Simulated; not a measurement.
## ScGa$_{2}$: computed properties

Computed with DFT PBEsol, scalar-relativistic, plane waves, PAW.

Cutoff 420 eV; k points 10×10×10 on the computed 6-atom cell (Γ-centred); Gaussian smearing, width 0.10 eV; no spin polarisation.

The structure is relaxed at this level of theory with its symmetry kept. Whether it is the stable form of this composition wasn't checked.

```yaml
crystal:
  lattice:
    - [2.02388, -6.24358, 0.00000]
    - [2.02388, 6.24358, 0.00000]
    - [0.00000, 0.00000, 4.09264]
  atoms:
    - { symbol: Sc, position: [0.65325, 0.34675, 0.00000] }
    - { symbol: Sc, position: [0.34675, 0.65325, 0.00000] }
    - { symbol: Ga, position: [0.82377, 0.17623, 0.50000] }
    - { symbol: Ga, position: [0.17623, 0.82377, 0.50000] }
    - { symbol: Ga, position: [0.50000, 0.50000, 0.50000] }
    - { symbol: Ga, position: [0.00000, 0.00000, 0.00000] }
```

Question: Formation energy from the elements' standard states (uncorrected)?

Answer: -0.598 eV/atom.

Question: Density of states at the Fermi level?

Answer: 2.76 states/eV per cell.

Question: Löwdin character within 0.5 eV of the Fermi level?

Answer: Sc 3d 54 %, Ga 4p 36 %.

Question: Bulk modulus?

Answer: 83 GPa.

Question: Its pressure derivative?

Answer: 4.6.

Question: Bader charges (e)?

Answer: Sc (2 in the cell) 1.25, Ga (2 in the cell) -0.77, Ga (1 in the cell) -0.50, Ga (1 in the cell) -0.46.

Cost: 6 runs of about 31 core-minutes in all, on Arm Neoverse V1 (shared hosts).